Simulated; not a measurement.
Si₂W (MoSi2 or CaC2 type): measured values beside static-lattice DFT from the program (plane waves, PAW), each functional on its own relaxed cell.

Basis and source of the measured values:
- a, c: temperature not stated; as given in Orest Pavlosiuk, Przemysław Wojciech Swatek, Jian-Ping Wang et al., Physical review. B. (2022), arXiv:2202.05362
- ΔH_f: room temperature; 298 K; as given in Amanda Wang, Ryan Kingsbury, Matthew McDermott et al., Scientific Reports (2021), doi:10.1038/s41598-021-94550-5

```tsv
quantity	measured	PBE	r²SCAN
a (Å)	3.214	3.229	3.212
c (Å)	7.831	7.868	7.807
ΔH_f (eV/atom)	-0.28	-0.34	-0.31
```

Where the basis is not the static lattice, differences also hold thermal and zero-point effects, which the calculations leave out.

All cells were relaxed under the symmetry of their starts (and spin orders); stability against distortions was not tested throughout. Rows with no word on spin ran without spin polarisation. Spin–orbit coupling is left out wherever it is not named.

Potentials: the earlier of the program's two PAW sets. The files were generated under PBE; for other functionals the program regenerates the frozen cores, and for LDA and PBEsol the local potential too.

The program is a plane-wave DFT code.

Formation energies count from the lowest solids of the elements computed at the same level, not from gases.
